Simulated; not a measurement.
With the unnamed program at the PBE level (PAW), Cr in the bcc (W type) structure (Im-3m) relaxes to a = 2.866 Å.

Electronic character: metallic (no gap). The magnetic state found is antiferromagnetic.

Measured, for comparison: a (Å) 2.877 [static lattice; 0 K; as given in H. Levämäki, M. P. J. Punkkinen, K. Kokko et al., Physical Review B (2014), arXiv:1402.3671] against 2.866. The calculation is for a static lattice.

The cell was relaxed with PBE under the symmetry of its start, as lowered by the spin order. Spin order of the final state: antiferromagnetic, chosen from 3 collinear starts compared on coarse meshes (ties went to the first, and starts can fall back to one state), not a proven ground state. Textbook magnetic order: a spin-density-wave antiferromagnet.

Potentials: the later of the program's two PAW sets.
